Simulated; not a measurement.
For skutterudite CoSb₃, revPBE (plane waves, PAW) gives:

- lattice constant a = 9.168 Å
- formation enthalpy = -0.160 eV/atom

Problem. What does HSE06 (PAW) give for the lattice constant?

Solution. 
- lattice constant a: 9.004 Å (drops by 1.8 %)

For comparison: lattice constant a 9.037 Å (measured, room temperature, no zero-point or thermal correction; as tabulated in Alexeev et al. (2016), arXiv:1601.07731); formation enthalpy -0.17 eV/atom (measured, 298 K, not corrected to a static lattice; as tabulated in Zhang et al. (2018), doi:10.1038/s41524-018-0065-z).

Changes are worked out from the printed values.

Unless a cell is named, each level is at its own relaxed cell (revPBE 24.08, HSE06 22.82 Å³/atom).

Levels without +SOC leave out spin–orbit coupling, which shifts energies and cells of such heavy elements.

The crystal itself was run without spin with revPBE, HSE06; a magnetic state was not tried in these runs.

Caveats: an element that serves as reference has a cell well above its measured volume (revPBE). The program's density-functional and Hartree–Fock values are scalar-relativistic unless marked +SOC, with PAW data made under PBE.
